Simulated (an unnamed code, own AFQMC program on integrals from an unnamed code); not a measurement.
# H₂O₂ (triplet): quantum Monte Carlo beside coupled cluster at scale of all distances = 2.435, cc-pVDZ, part 2 of 2

unnamed code, Gaussian basis, and an in-house AFQMC program on its integrals; all values are calculated; cc-pVDZ, frozen cores. Earlier steps stand in the parts before.

### Step 12. CCSD(T) on ROHF

Contents of in.yaml:

```yaml
crystal:
  periodic: [false, false, false]
  atoms:
    - {symbol: O, position_ang: [0.000000, -0.279618, 2.276051]}
    - {symbol: O, position_ang: [0.000000, 0.279618, -2.276051]}
    - {symbol: H, position_ang: [0.000000, 2.073875, 2.455023]}
    - {symbol: H, position_ang: [0.000000, -2.073875, -2.455023]}
basis:
  gaussian: {orbitals: cc-pVDZ}
magnetization: {spin_polarized: false, initial_magnetization: 2}
correlation: {method: ccsd_t, electrons: outside_noble_gas, hamiltonian_folder: ham}
```

Launch:

```
$ dft run in.yaml --threads 1 --pin off --events-out ev --progress --plain --max-ram 1382MiB
```

Log, shortened:

```text
Functional definition: HF
  name "HF"
  cite "Fock, Z. Phys. 61, 126 (1930) doi:10.1007/BF01340294"
  parent pbe
[...]
344 factors; integrals over basis functions are off by at most 1.5e-3 eV
[...]
mean field -4090.69138805 eV, -150.3301357408 hartree, gradient 1.4e-6 eV, S^2 2.000000; 17 other end points of the search recorded, 0 dependent functions left out
[...]
determinant -4090.69138805 eV, -150.3301357408 hartree, with singles and doubles -4099.06994093 eV, -150.6380418799 hartree
determinant -4090.47107968 eV, -150.3220395574 hartree, with singles and doubles -4098.89443841 eV, -150.6315922812 hartree
determinant -4090.46468900 eV, -150.3218047042 hartree, with singles and doubles -4098.89062133 eV, -150.6314520059 hartree
determinant -4088.06854060 eV, -150.2337478747 hartree, with singles and doubles -4103.66474235 eV, -150.8068977173 hartree
[...]
determinant -4088.06850777 eV, -150.2337466681 hartree, with singles and doubles -4103.81541932 eV, -150.8124349941 hartree
determinant -4088.05955352 eV, -150.2334176057 hartree, with singles and doubles -4103.81380184 eV, -150.8123755527 hartree
unrestricted determinant -4097.58519226 eV, -150.5834783727 hartree, S^2 3.9563
2 core orbitals not correlated: weight in the atoms' cores, before any rotation towards them, 1.000 or more for the frozen orbitals, at most 0.000 for the correlated occupied ones
reference -4088.06850777 eV, -150.2337466681 hartree; 8, 6 occupied and 28, 30 virtual orbitals, 344 factors
second order -11.81730169 eV of doubles, -0.17245026 eV of singles
cycle   1  -15.74690507 eV  change    6.5e-6 eV  update   5.6e-6
cycle   2  -15.74691009 eV  change   -5.0e-6 eV  update   4.8e-6
perturbative correction -0.25074254 eV, -0.0092146184 hartree
WARN: the results are in doubt because among natural orbitals the method converges to other amplitudes
Total energy: -4104.06616040 eV, -150.8216495588 hartree
In doubt: among natural orbitals the method converges to other amplitudes
```

Wall time 24 s (1 thread of Intel Xeon Platinum 8375C at 2.90GHz (Ice Lake), shared host).

From the report: correlation -15.9977 eV; T1 0.245; largest double amplitude 0.13. Mind the lines of doubt at the end of the log.

This run also writes the integrals to the folder ham.

### Step 13. Phaseless AFQMC, CISD trial on ROHF

It reads the integrals that the CCSD(T) run on this determinant wrote.

Launch:

```
$ afqmc ham --method phaseless --trial cisd --walkers 60 --populations 1 --least-time 40 --time-step 0.005 --steps-per-block 50 --equilibration-blocks 40 --max-blocks 300 --target-error 0.0009 --factor-cut 1e-05 --start spin_pure --seed 2274 --release-times 0.24,0.51,0.99,1.62,2.4 --release-step 0.03 --release-every 4 --taylor-order 6
```

Log:

```text
orbitals 36  electrons 8 6  factors 192 of 344
reference energy -150.23374667 Eh
CCSD correlation -0.57868796 Eh in 26 cycles, weight of the determinant in the CISD state 0.2298
energy of the start -150.812433 Eh
 block  time / (1/Eh)  mean weight  energy / Eh
     1     0.250  0.9993  -150.789786
     2     0.500  0.9997  -150.788332
     3     0.750  1.0031  -150.788392
     4     1.000  0.9982  -150.789600
     5     1.250  0.9985  -150.788858
     6     1.500  1.0029  -150.788101
     7     1.750  1.0011  -150.796456
     8     2.000  1.0030  -150.787025
     9     2.250  1.0002  -150.832733
    10     2.500  1.0002  -150.839112
    17     4.250  0.9991  -150.775638
    25     6.250  1.0031  -150.829507
    33     8.250  0.9965  -150.802453
    41    10.250  1.0004  -150.772316
    49    12.250  1.0006  -150.758584
    57    14.250  1.0047  -150.809265
    65    16.250  1.0022  -150.807475
    73    18.250  1.0032  -150.763868
    81    20.250  1.0020  -150.853121
    89    22.250  0.9925  -150.848549
    97    24.250  0.9997  -150.752208
   105    26.250  0.9987  -150.791392
   113    28.250  1.0025  -150.782946
   121    30.250  1.0023  -150.835302
   129    32.250  1.0017  -150.802239
   137    34.250  1.0008  -150.826288
   145    36.250  1.0006  -150.830766
   153    38.250  0.9951  -150.776337
   161    40.250  0.9984  -150.808785
   169    42.250  0.9975  -150.811204
   177    44.250  1.0003  -150.758600
   185    46.250  0.9977  -150.790828
   193    48.250  1.0073  -150.758216
   201    50.250  0.9990  -150.791379
   209    52.250  1.0016  -150.813921
   217    54.250  0.9971  -150.813029
   225    56.250  1.0016  -150.751981
   233    58.250  0.9986  -150.781859
   241    60.250  0.9972  -150.798634
   249    62.250  0.9986  -150.718295
   257    64.250  1.0047  -150.747317
   265    66.250  1.0047  -150.802638
   273    68.250  1.0001  -150.754880
   281    70.250  1.0011  -150.777431
   289    72.250  1.0036  -150.766120
   297    74.250  1.0003  -150.786621
   305    76.250  1.0013  -150.805070
   313    78.250  1.0034  -150.780144
   321    80.250  0.9963  -150.746297
   329    82.250  1.0032  -150.785134
   337    84.250  0.9996  -150.796874
blocks merged  error / Eh  count
     1  0.002007  300
     2  0.002367  150
     4  0.002783  75
     8  0.003473  37
    16  0.004209  18
    32  0.005090  9
released: time / (1/Eh)  energy / Eh  error  mean overlap
  0.24  -150.787272  0.004253  1.0128
  0.51  -150.796969  0.004629  0.9956
  0.99  -150.809289  0.007108  0.9977
  1.62  -150.803011  0.011169  1.0196
  2.40  -150.800086  0.015410  1.0626
energy -150.786175 +/- 0.004209 Eh
```

Energy -4103.1009 ± 0.1145 eV. The run doesn't count as converged. Caveats: constraint bias not in the error; halves of the run differ; error above the target; other amplitudes. The error still grows with block length (0.0945 to 0.1385 eV), so the bar may be too small.

### Step 14. Phaseless AFQMC, single-determinant trial on ROHF

It reads the integrals that the CCSD(T) run on this determinant wrote.

Launch:

```
$ afqmc ham --method phaseless --trial hf --walkers 120 --populations 1 --least-time 40 --time-step 0.005 --steps-per-block 20 --equilibration-blocks 160 --max-blocks 600 --target-error 0.0027 --factor-cut 1e-05 --start spin_pure --seed 2119 --taylor-order 6
```

Log:

```text
orbitals 36  electrons 8 6  factors 192 of 344
reference energy -150.23374667 Eh
CCSD correlation -0.57868796 Eh in 26 cycles, weight of the determinant in the CISD state 0.2298
energy of the start -150.233750 Eh
 block  time / (1/Eh)  mean weight  energy / Eh
     1     0.100  1.0026  -150.336013
     2     0.200  1.0025  -150.418578
     3     0.300  1.0014  -150.466772
     4     0.400  1.0029  -150.479554
     5     0.500  1.0023  -150.526199
     6     0.600  1.0025  -150.562673
     7     0.700  1.0009  -150.588357
     8     0.800  1.0010  -150.608125
     9     0.900  1.0010  -150.597772
    10     1.000  1.0025  -150.655751
    20     2.000  0.9971  -150.688165
    39     3.900  1.0005  -150.642554
    58     5.800  1.0026  -150.733479
    77     7.700  1.0023  -150.650994
    96     9.600  0.9956  -150.704752
   115    11.500  1.0004  -150.814767
   134    13.400  1.0032  -150.647203
   153    15.300  0.9989  -150.612670
   172    17.200  0.9969  -150.705126
   191    19.100  0.9997  -150.736431
   210    21.000  0.9998  -150.645053
   229    22.900  0.9993  -150.674464
   248    24.800  0.9998  -150.668962
   267    26.700  0.9981  -150.655891
   286    28.600  1.0010  -150.741915
   305    30.500  1.0016  -150.630045
   324    32.400  1.0007  -150.733326
   343    34.300  0.9997  -150.665886
   362    36.200  0.9996  -150.618243
   381    38.100  1.0013  -150.644733
   400    40.000  1.0026  -150.722597
   419    41.900  1.0007  -150.643923
   438    43.800  1.0031  -150.653692
   457    45.700  0.9994  -150.669629
   476    47.600  0.9963  -150.645376
   495    49.500  1.0017  -150.671692
   514    51.400  0.9988  -150.701795
   533    53.300  1.0013  -150.820226
   552    55.200  1.0003  -150.645248
   571    57.100  1.0005  -150.652407
   590    59.000  0.9987  -150.655754
   609    60.900  1.0002  -150.671398
   628    62.800  0.9997  -150.688932
   647    64.700  1.0041  -150.814642
   666    66.600  0.9937  -150.640607
   685    68.500  0.9977  -150.647900
   704    70.400  1.0002  -150.685515
   723    72.300  0.9998  -150.642875
   742    74.200  1.0025  -150.701947
blocks merged  error / Eh  count
     1  0.001847  600
     2  0.002263  300
     4  0.002765  150
     8  0.003399  75
    16  0.003818  37
    32  0.004308  18
    64  0.002887  9
energy -150.678269 +/- 0.004308 Eh
```

Energy -4100.1646 ± 0.1172 eV. Caveats: constraint bias not in the error; error above the target; other amplitudes.

### Step 15. All levels side by side

On the UHF determinant, counted from CCSDT(Q) (a yardstick, not exact):

| level | energy (eV) | from CCSDT(Q) (kcal/mol) | statistical error (kcal/mol) |
| --- | --- | --- | --- |
| HF | -4097.5852 | +153.47 |  |
| MP2 | -4103.1899 | +24.23 |  |
| CCSD | -4104.0461 | +4.48 |  |
| CCSD(T) | -4104.1041 | +3.14 |  |
| CCSDT(Q) | -4104.2405 | 0.00 |  |
| Phaseless AFQMC, CISD trial, step 0.005, 60 walkers | -4104.2288 | +0.27 | 0.27 |
| Phaseless AFQMC, single-determinant trial, step 0.005, 120 walkers | -4104.1719 | +1.58 | 1.39 |

On the ROHF determinant, counted from CCSD(T) (a yardstick, not exact):

| level | energy (eV) | from CCSD(T) (kcal/mol) | statistical error (kcal/mol) |
| --- | --- | --- | --- |
| HF | -4088.0685 | +368.91 |  |
| MP2 | -4100.0583 | +92.42 |  |
| CCSD | -4103.8154 | +5.78 |  |
| CCSD(T) | -4104.0662 | 0.00 |  |
| Phaseless AFQMC, single-determinant trial, step 0.005, 120 walkers | -4100.1646 | +89.97 | 2.70 |

The functionals' totals stand on their own zeros and serve differences with other points: PBE -4108.370 eV; r2SCAN -4111.080 eV; PBE0 -4108.867 eV; B3LYP -4113.143 eV; wB97M-V -4111.429 eV; B2PLYP -4109.827 eV.

### Step 16. Summary of results

What follows sums up all 2 parts.

| quantity | value |
| --- | --- |
| CCSD(T) on UHF from CCSDT(Q) | +3.14 kcal/mol |
| Phaseless AFQMC, CISD trial on UHF from CCSDT(Q) | +0.27 ± 0.27 kcal/mol |
| Phaseless AFQMC, single-determinant trial on UHF from CCSDT(Q) | +1.58 ± 1.39 kcal/mol |
| Phaseless AFQMC, single-determinant trial on ROHF from CCSD(T) | +89.97 ± 2.70 kcal/mol |

**Reading.** On UHF the phaseless walk with the CISD trial lies +0.27 kcal/mol from CCSDT(Q), within three error bars. Error bars are statistical and leave out the constraint, the time step and what remains of the start.
